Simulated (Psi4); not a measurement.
# NO (nitric oxide): a chain of runs

Aim: a geometry optimisation (USVWN-RPA/def2-SVP), then the harmonic vibrations, then the harmonic vibrations (USVWN-RPA/def2-SVP), then the energy (UCCSD(T)/def2-TZVP) of NO (nitric oxide). 

The results are computed with Psi4 1.11.

1 further run of the same task is left out (it didn't finish).

**The experiment to reproduce.**

NIST CCCBDB quotes, for the gas: dipole moment 0.15 D.

How close the calculation comes is told below.

## 1. The system as given

NO: 2 atoms, total charge 0, spin state doublet. As SMILES, `[N]=O`. The shape is that of a GFN2-xTB optimisation. The run starts from this shape.

Bond lengths: N1–O2 1.155 Å.

## 2. A geometry optimisation at USVWN-RPA/def2-SVP (density fitting) (run 1)

Input file input.dat:

```
memory 1600 MB

molecule system {
  0 2
  N
  O 1 r2

  r2 = 1.155335
  symmetry c1
}

set {
  basis              def2-SVP
  reference          uks
  geom_maxiter       60
  level_shift        0.3
  level_shift_cutoff 1e-09
  d_convergence      1e-06
  maxiter            150
}

optimize('svwn')
print_variables()
```

Run with:

```
psi4 -i input.dat -o output.dat -n 1
```

output.dat:

```text
[...]
  Running in c1 symmetry.
[...]
  Nuclear repulsion =   25.649637375756821
[...]
  Multiplicity = 2
[...]
  Nalpha       = 8
  Nbeta        = 7
[...]
    Number of basis functions: 28
[...]
   @DF-UKS iter   1:  -129.08421095257825   -2.24376e-01   8.68749e-03 DIIS/ADIIS/SHIFT
[...]
   @DF-UKS iter  10:  -129.11194395814960   -3.50849e-09   6.60794e-07 DIIS/SHIFT
[...]
   @S^2 Observed:                7.509696628E-01
[...]
  @DF-UKS Final Energy:  -129.11194395814960
   => Energetics <=
    Nuclear Repulsion Energy =             25.7782294162180428
    One-Electron Energy =                -227.7436066542238677
    Two-Electron Energy =                  87.5096793739383259
    DFT Exchange-Correlation Energy =     -14.6562460940820820
    Empirical Dispersion Energy =           0.0000000000000000
    VV10 Nonlocal Energy =                  0.0000000000000000
    Total Energy =                       -129.1119439581495953
[...]
  -Total Gradient:
     Atom            X                  Y                   Z
    ------   -----------------  -----------------  -----------------
       1       -0.000000000000    -0.000000000000     0.000031290386
       2       -0.000000000000     0.000000000000    -0.000042607684
[...]
    Final optimized geometry and variables:
    Molecular point group: c1
    Full point group: C_inf_v
    Geometry (in Angstrom), charge = 0, multiplicity = 2:
    N
    O             1          r2
    r2        =    1.1495717304
  Variable Map:
  ----------------------------------------------------------------------------
  "CURRENT ENERGY"              =>    -129.111943958150
  "CURRENT REFERENCE ENERGY"    =>    -129.111943958150
  "DD SOLVATION ENERGY"         =>       0.000000000000
  "DFT FUNCTIONAL TOTAL ENERGY" =>    -129.111943958150
[...]
```

Standard output:

```text
Optimizer: Optimization complete!
```

It took 4.5 s on 1 thread of Intel Xeon 6975P-C (Granite Rapids), shared host; peak memory 0.23 GiB.

The path in brief:

| step | energy from the first frame kept (eV) | largest force (eV/Å) |
| --- | --- | --- |
| 0 | 0.0000 | 0.6322 |
| 1 | -0.0018 | 0.0875 |
| 2 | -0.0018 | 0.0022 |

After the run. Bond lengths: N1–O2 1.150 Å.

## 3. The harmonic vibrations at USVWN-RPA/def2-SVP (density fitting) (run 2)

Input file no.in:

```
memory 1.6 GB

molecule m {
  0 2
  N     -0.487622     0.178495    -0.246014
  O      0.487947    -0.178614     0.246178
  units angstrom
}

set globals {
  basis                      def2-SVP
  reference                  uks
  t                          298.15
  rotational_symmetry_number 1
}

frequencies("svwn")
print_variables()
```

Run with:

```
psi4 -i no.in -o no.out -n 1
```

no.out:

```text
Psi4 1.11 release

gradient() will perform analytic gradient computation.

   => Loading Basis Set <=

    Name: DEF2-SVP
    Role: ORBITAL
    Keyword: BASIS

         ---------------------------------------------------------
                                   SCF
                              UKS Reference
                        1 Threads,   1525 MiB Core
         ---------------------------------------------------------

  ==> Geometry <==

    Molecular point group: c2v
    Full point group: C_inf_v

[... 86 lines left out ...]
    Weights Tolerance      =       1.00E-15
[... 181 lines left out ...]
   @DF-UKS iter  24:  -129.11124501714852   -3.45957e-03   2.61857e-03 DIIS/ADIIS
[... 130 lines left out ...]
   @DF-UKS iter  50:  -129.11105550828859   -1.22385e-04   2.95223e-03 DIIS/ADIIS
[... 81 lines left out ...]
   @DF-UKS iter  76:  -129.11033610472444    7.20281e-04   3.97125e-03 DIIS/ADIIS
[... 60 lines left out ...]
PsiException: Could not converge SCF iterations in 100 iterations.
[... 1 line left out ...]
  Failed to converge.
[... 4 lines left out ...]
psi4.driver.p4util.exceptions.SCFConvergenceError: Could not converge SCF iterations in 100 iterations.

Printing out the relevant lines from the Psithon --> Python processed input file:
    core.IO.set_default_namespace("m")
    core.set_global_option("BASIS", "def2-SVP")
    core.set_global_option("REFERENCE", "uks")
    core.set_global_option("T", 298.15)
    core.set_global_option("ROTATIONAL_SYMMETRY_NUMBER", 1)
--> frequencies("svwn")
    print_variables()

!-------------------------------------------------------!
!                                                       !
!  Could not converge SCF iterations in 100 iterations. !
!                                                       !
!-------------------------------------------------------!

    Psi4 run time: 0:00:03.35
```

Wall time 4.2 s (1 thread of Intel Xeon 6975P-C (Granite Rapids), shared host); peak memory 0.2 GiB.

The run stopped without converging.

## 4. Vibrational wavenumbers at USVWN-RPA/def2-SVP (density fitting, mom start 5) (run 3)

Edit no.in of step 3 so:

```diff
@@ -14,2 +14,4 @@
   rotational_symmetry_number 1
+  mom_start                  5
+  maxiter                    100
 }
```

Run with:

```
psi4 -i no.in -o no.out -n 1
```

no.out:

```text
Psi4 1.11 release

gradient() will perform analytic gradient computation.

   => Loading Basis Set <=

    Name: DEF2-SVP
    Role: ORBITAL
    Keyword: BASIS

         ---------------------------------------------------------
                                   SCF
                              UKS Reference
                        1 Threads,   1525 MiB Core
         ---------------------------------------------------------

  ==> Geometry <==

    Molecular point group: c2v
    Full point group: C_inf_v

[... 170 lines left out ...]
   @DF-UKS iter   3:  -129.11134762171815   -2.05070e-02   2.43961e-03 ADIIS/DIIS
[... 32 lines left out ...]
   @S   Observed:                5.000000000E-01
[... 373 lines left out ...]
   @DF-UKS iter   2:  -129.09084063029300   -7.21190e-03   1.31996e-02 ADIIS/DIIS
[... 39 lines left out ...]
   @S   Expected:                5.000000000E-01
[... 257 lines left out ...]
  projected mass-weighted Hessian: Symmetric? True   Hermitian? True   Lin Dep Dim?  5 (5)
[... 19 lines left out ...]

AssertionError

Printing out the relevant lines from the Psithon --> Python processed input file:
    core.set_global_option("REFERENCE", "uks")
    core.set_global_option("T", 298.15)
    core.set_global_option("ROTATIONAL_SYMMETRY_NUMBER", 1)
    core.set_global_option("MOM_START", 5)
    core.set_global_option("MAXITER", 100)
--> frequencies("svwn")
    print_variables()

!--------------------------------!
!                                !
! AssertionError                 !
!                                !
!--------------------------------!

    Psi4 run time: 0:00:04.75
```

Wall time 5.7 s (1 thread of Intel Xeon 6975P-C (Granite Rapids), shared host); peak memory 0.23 GiB.

The job broke off with an error.

## 5. The energy at UCCSD(T)/def2-TZVP (run 4)

Input file no.xyz:

```xyz
2
NO
N     -0.487622     0.178495    -0.246014
O      0.487947    -0.178614     0.246178
```

Input file job.py:

```python
import psi4

psi4.set_memory('1600 MB')
psi4.set_num_threads(1)
psi4.core.set_output_file('output.dat', False)

with open('no.xyz') as f:
    atoms = ''.join(f.readlines()[2:])
m = psi4.geometry('0 2\n' + atoms + '')

psi4.set_options({
    'reference': 'uhf',
    'scf_type': 'pk',
    'num_frozen_docc': 2,
})

E, wfn = psi4.energy("ccsd(t)/def2-TZVP", return_wfn=True)
print('E =', round(E, 9))
```

Run with:

```
python job.py
```

output.dat:

```text
[...]
  Running in c2v symmetry.
[...]
  Nuclear repulsion =   25.778234165156970
[...]
  Multiplicity = 2
[...]
  Nalpha       = 8
  Nbeta        = 7
[...]
    Number of basis functions: 62
[...]
   @UHF iter   1:  -129.27807285450120   -7.51967e-01   6.44259e-03 ADIIS/DIIS
[...]
   @UHF iter  19:  -129.30288133705108   -1.13687e-12   3.16538e-09 DIIS
[...]
   @S^2 Observed:                7.946078272E-01
[...]
  @UHF Final Energy:  -129.30288133705108
   => Energetics <=
    Nuclear Repulsion Energy =             25.7782341651569702
    One-Electron Energy =                -227.7959129400017844
    Two-Electron Energy =                  72.7147974377937629
    Total Energy =                       -129.3028813370510761
  UHF NO Occupations:
  HONO-2 :    1 B1 1.9964663
  HONO-1 :    1 B2 1.9836574
[...]
 Multipole Moments:
 ------------------------------------------------------------------------------------
     Multipole            Electronic (a.u.)      Nuclear  (a.u.)        Total (a.u.)
 ------------------------------------------------------------------------------------
 L = 1.  Multiply by 2.5417464519 to convert [e a0] to [Debye]
 Dipole X            :          0.0000000            0.0000000            0.0000000
 Dipole Y            :          0.0000000            0.0000000            0.0000000
 Dipole Z            :         -0.1017536            0.0043588           -0.0973948
 Magnitude           :                                                    0.0973948
[...]
      * MP2 total energy                      = -129.696291683335488
[...]
      * CCSD total energy                     = -129.703030889894563
[...]
      * CCSD(T) total energy                     = -129.721247603254682
```

Standard output:

```text
E = -129.721247603
```

Run time: 3.6 s. Hardware: 1 thread of Intel Xeon 6975P-C (Granite Rapids), shared host; peak memory 0.23 GiB.

## 6. Results

```
                                                                             quantity                      value
                                   run 1, USVWN-RPA/def2-SVP: total energy at the end              -129.11194 Eh
                                             run 1, USVWN-RPA/def2-SVP: dipole moment                     0.23 D
                        run 1, USVWN-RPA/def2-SVP: HOMO energy (highest over α and β)                   -4.65 eV
                                               run 1, USVWN-RPA/def2-SVP: bond length                    1.150 Å
                                                      run 1, USVWN-RPA/def2-SVP: ⟨S²⟩                      0.751
                                              run 4, UCCSD(T)/def2-TZVP: total energy              -129.72125 Eh
run 4, UCCSD(T)/def2-TZVP: HOMO energy (Hartree–Fock orbitals) (highest over α and β)                  -11.62 eV
 run 4, UCCSD(T)/def2-TZVP: LUMO energy (Hartree–Fock orbitals) (lowest over α and β)                    2.32 eV
               run 4, UCCSD(T)/def2-TZVP: correlation energy (2 core orbitals frozen)                 -418.4 mEh
                                            run 4, UCCSD(T)/def2-TZVP: (T) correction                 -18.22 mEh
                         run 4, UCCSD(T)/def2-TZVP: ⟨S²⟩ of the reference determinant                      0.795
                                             run 4, UCCSD(T)/def2-TZVP: T1 diagnostic                      0.040
                                                            run 2, USVWN-RPA/def2-SVP  no result (not converged)
                                                            run 3, USVWN-RPA/def2-SVP        no result (crashed)
```

**Reading.** The optimisation (run 1, USVWN-RPA/def2-SVP) took 3 steps and changed the energy by -0.002 eV. At USVWN-RPA/def2-SVP: Experiment gives 0.15 D for the dipole moment (NIST CCCBDB), so the computed value is 0.08 D (52 %) too high. The triples (run 4, UCCSD(T)/def2-TZVP) make up 4.4 % of the correlation energy. 2 of the 4 runs did not end normally.
